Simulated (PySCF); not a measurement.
# doublet C2H4O+: levels of theory compared

We compute a comparison of 6 runs (U-revPBE/def2-SVPD, UB2PLYP/def2-SVPD, UB3LYP/def2-SVPD, UCAM-B3LYP/def2-SVPD, UPBE/def2-SVPD, UCCSD(T)/def2-SVPD) of doublet C2H4O+. 

The results are computed with PySCF 2.14.0.

**What is known from experiment.**

Acetaldehyde has been measured as a gas and as a molecule held in cold ices. Rotational constants have been determined for the doubly deuterated species CHD₂CHO in its ground vibrational state, by millimetre and submillimetre spectroscopy of low-pressure gas at room temperature. For the Out configuration, of $C_1$ symmetry, $A = 45141.6390(39)$, $B = 9176.20044(90)$ and $C = 8187.14615(81)$ MHz; for the higher-energy In configuration, of $C_s$ symmetry, $A = 47940.4115(57)$, $B = 8778.6906(14)$ and $C = 8175.0645(13)$ MHz [1].

In the singly deuterated species CH₂DCHO, the Out configuration lies above the In configuration by $15.55866(4)$ cm$^{-1}$, a value quoted from earlier work [1]. This is purely a difference in zero-point energy: a static calculation gives the two configurations the same energy.

The infrared bands come from ices, so the surroundings may shift them from their gas-phase positions. The C=O stretch lies at $1732.2$ cm$^{-1}$ in CO ice at 15 K [2], and at $1728$ cm$^{-1}$ for acetaldehyde formed in ultraviolet-irradiated CO:CH₄ ice, where a contribution from formaldehyde was assumed to be absent because none was seen on desorption [4]. In CH₃CH¹⁸O, formed in a reactive ice at 10 K, it lies at $1677$ cm$^{-1}$ [3], mainly because of the heavier oxygen.

The band of the symmetric CH₃ deformation mixed with CH wagging is at $1349.4$ cm$^{-1}$ in CO ice at 15 K [2]. In CH₃CH¹⁸O the CH₃ deformation is at $1351$ cm$^{-1}$ and the C–C stretch at $1133$ cm$^{-1}$, both within 1 cm$^{-1}$ of their positions in the main isotopologue [3].

In photoionisation mass spectrometry of the gas formed during CO₂ hydrogenation over activated CuFeO₂, the signal at $m/z = 44$ has an inflection at a photon energy of $10.25$ eV, assigned to acetaldehyde after other species of that mass were excluded [5]. The inflection served to identify the molecule and is not a precise ionisation energy.

Sources

[1] "Millimetre and sub-millimetre spectroscopy of doubly deuterated acetaldehyde (CHD2CHO) and first detection towards IRAS 16293-2422" (2023, arXiv:2301.06315)
[2] "Infrared spectra of complex organic molecules in astronomically relevant ice matrices. I. Acetaldehyde, ethanol, and dimethyl ether" (2017, arXiv:1712.04796)
[3] "Formation of complex molecules in translucent clouds: Acetaldehyde, vinyl alcohol, ketene, and ethanol via nonenergetic processing of C2H2 ice" (2020, arXiv:2002.06971)
[4] "Formation of NH2CHO and CH3CHO upon UV photoprocessing of interstellar ice analogs" (2020, arXiv:2004.01151)
[5] "Ambient-pressure hydrogenation of CO2 into long-chain olefins" (2022, doi:10.1038/s41467-022-29971-5)

This is context; the session makes no direct comparison.

## 1. The structure to begin with

The species is C2H4O+ (7 atoms), typed as a doublet with charge +1. SMILES of the parent species: `CC=O`. The coordinates come from a GFN2-xTB relaxation. That shape belongs to the parent species and isn't relaxed for this state.

Bond lengths: C1–C2 1.499 Å, C2–O3 1.198 Å, C1–H4 1.089 Å, C1–H5 1.089 Å, C1–H6 1.085 Å, C2–H7 1.108 Å. Angles: C1–C2–O3 124.8°, C1–C2–H7 114.6°, O3–C2–H7 120.6°, C2–C1–H4 108.9°, C2–C1–H5 109.3°, C2–C1–H6 111.9°, H4–C1–H5 107.0°, H4–C1–H6 109.7°, H5–C1–H6 110.0°.

## 2. A single-point energy at U-revPBE/def2-SVPD (run 1)

The input, geometry.xyz:

```xyz
7
C2H4O
C     -0.508020     0.328100    -0.228290
C      0.673160    -0.419700     0.312500
O      1.208210    -1.341800    -0.233890
H     -1.346990    -0.359890    -0.325590
H     -0.276690     0.690390    -1.228750
H     -0.789060     1.158230     0.410870
H      1.039390    -0.055330     1.293150
```

The input, calc.py:

```python
from pyscf import gto, dft

mol = gto.M(
    atom='geometry.xyz',
    verbose=4,
    spin=1,
    max_memory=1860,
    charge=1,
    basis='def2-svpd',
)

mf = dft.UKS(mol)
mf.xc = 'revpbe'
mf.conv_tol = 1e-10
mf.grids.level = 5
mf.kernel()
if not mf.converged:
    mf = mf.newton().run(mf.mo_coeff, mf.mo_occ)

e_final = mf.e_tot
print('E(%s) = %.9f' % ('REVPBE', e_final))
```

The run is started by

```console
$ OMP_NUM_THREADS=1 python calc.py
```

What it wrote:

```text
PySCF version 2.14.0

[... 107 lines left out ...]
converged SCF energy = -153.313961745193  <S^2> = 0.75435635  2S+1 = 2.0043516
E(REVPBE) = -153.313961745
```

Run time: 38 s. Hardware: 1 thread of Intel Xeon Platinum 8488C (Sapphire Rapids), shared host; peak memory 0.48 GiB.

## 3. The energy at UB2PLYP/def2-SVPD (run 2)

The input, calc.py:

```python
from pyscf import gto, dft, mp

mol = gto.M(
    atom='''
C     -0.960019     0.620019    -0.431406
C      1.272088    -0.793118     0.590539
O      2.283186    -2.535635    -0.441988
H     -2.545442    -0.680094    -0.615276
H     -0.522868     1.304648    -2.322001
H     -1.491107     2.188737     0.776432
H      1.964162    -0.104559     2.443699
''',
    basis='def2-svpd',
    verbose=3,
    unit='bohr',
    max_memory=1860,
    spin=1,
    charge=1,
)

ks = dft.UKS(mol)
ks.xc = '0.53*HF + 0.47*B88, 0.73*LYP'
ks.conv_tol = 1e-10
ks.grids.level = 5
ks.kernel()
if not ks.converged:
    ks = ks.newton().run(ks.mo_coeff, ks.mo_occ)

pt = mp.MP2(ks, frozen=3).run()
energy = ks.e_tot + 0.27 * pt.e_corr
print('PT2 part  %.8f' % (0.27 * pt.e_corr))
print('Final energy', energy)
```

The run is started by

```console
$ OMP_NUM_THREADS=1 python calc.py
```

What it wrote:

```text
converged SCF energy = -153.05279354507  <S^2> = 0.76443819  2S+1 = 2.0143864
E(UMP2) = -153.580594559358  E_corr = -0.527801014287338
E(SCS-UMP2) = -153.572947597274  E_corr = -0.520154052203838
PT2 part  -0.14250627
Final energy -153.19529981892777
```

It took 45 s on 1 thread of Intel Xeon Platinum 8488C (Sapphire Rapids), shared host; peak memory 0.48 GiB.

## 4. A single-point energy at UB3LYP/def2-SVPD (run 3)

The input, calc.py:

```python
from pyscf import gto, dft

system = gto.Mole()
system.atom = '''
C     -0.960019     0.620019    -0.431406
C      1.272088    -0.793118     0.590539
O      2.283186    -2.535635    -0.441988
H     -2.545442    -0.680094    -0.615276
H     -0.522868     1.304648    -2.322001
H     -1.491107     2.188737     0.776432
H      1.964162    -0.104559     2.443699
'''
system.max_memory = 1860
system.unit = 'bohr'
system.charge = 1
system.verbose = 3
system.basis = 'def2-svpd'
system.spin = 1
system.build()

mf = dft.UKS(system, xc='b3lyp')
mf.conv_tol = 1e-10
mf.grids.level = 5
mf.kernel()
if not mf.converged:
    mf = mf.newton().run(mf.mo_coeff, mf.mo_occ)

e_tot = mf.e_tot
print('Final energy', e_tot)
```

The run is started by

```console
$ OMP_NUM_THREADS=1 python calc.py
```

What it wrote:

```text
WARN: HOMO -0.333870141408049 >= LUMO -0.333870141408048

converged SCF energy = -153.350580414743  <S^2> = 0.75703888  2S+1 = 2.0070265
Final energy -153.35058041474343
```

Run time: 40 s. Hardware: 1 thread of Intel Xeon Platinum 8488C (Sapphire Rapids), shared host; peak memory 0.49 GiB.

Runs 4 to 5 aren't shown in full; the table further down has their settings and results.

## 5. The energy at UCCSD(T)/def2-SVPD (run 6)

The input, start.xyz:

```xyz
7

C     -0.508020     0.328100    -0.228290
C      0.673160    -0.419700     0.312500
O      1.208210    -1.341800    -0.233890
H     -1.346990    -0.359890    -0.325590
H     -0.276690     0.690390    -1.228750
H     -0.789060     1.158230     0.410870
H      1.039390    -0.055330     1.293150
```

The input, input.py:

```python
from pyscf import gto, scf, cc

mol = gto.Mole()
mol.atom = 'start.xyz'
mol.verbose = 4
mol.charge = 1
mol.spin = 1
mol.basis = 'def2-svpd'
mol.max_memory = 1860
mol.build()

calc0 = scf.UHF(mol)
calc0.conv_tol = 1e-10
calc0.kernel()
if not calc0.converged:
    calc0 = calc0.newton().run(calc0.mo_coeff, calc0.mo_occ)

mycc = cc.CCSD(calc0, frozen=3)
mycc.kernel()
e_t = mycc.ccsd_t()
etot = mycc.e_tot + e_t
print('E = %.10f Eh' % etot)
```

The run is started by

```console
$ OMP_NUM_THREADS=1 python input.py
```

What it wrote:

```text
PySCF version 2.14.0

[... 111 lines left out ...]
converged SCF energy = -152.47818582452  <S^2> = 0.77789073  2S+1 = 2.0276989
[... 12 lines left out ...]
Init t2, MP2 energy = -0.414710495808166
[... 19 lines left out ...]
UCCSD converged
[... 2 lines left out ...]
E = -152.9529351599 Eh
```

It took 2.6 min on 1 thread of Intel Xeon Platinum 8488C (Sapphire Rapids), shared host; peak memory 3.2 GiB.

## 6. Overview of the runs

```tsv
run	level	frozen core orbitals	integration grid	energy (Eh)	HOMO energy (eV)	LUMO energy (eV)	⟨S²⟩	wall time
1	U-revPBE/def2-SVPD	–	5	-153.313962	-15.88	-14.08	0.754	38 s
2	UB2PLYP/def2-SVPD	3	5	-153.195300	-19.28	-10.60	0.764	45 s
3	UB3LYP/def2-SVPD	–	5	-153.350580	-17.42	-13.18	0.757	40 s
4	UCAM-B3LYP/def2-SVPD	–	5	-153.273103	-19.18	-11.59	0.758	45 s
5	UPBE/def2-SVPD	–	5	-153.168177	-15.90	-14.16	0.754	33 s
6	UCCSD(T)/def2-SVPD	3	–	-152.952935	-21.67	-6.55	0.778	2.6 min
```

## 7. Summary of results

| quantity | value |
| --- | --- |
| run 6: total energy | -152.95294 Eh |
| run 6: HOMO energy (Hartree–Fock orbitals) (highest over α and β) | -21.67 eV |
| run 6: LUMO energy (Hartree–Fock orbitals) (lowest over α and β) | -6.55 eV |
| run 6: correlation energy (3 core orbitals frozen) | -474.7 mEh |
| run 6: (T) correction | -15.55 mEh |
| run 6: ⟨S²⟩ | 0.778 |
| run 6: T1 diagnostic | 0.034 |

Totals of different functionals can't be ranked against each other. All runs together took 5.9 min, the longest 2.6 min.
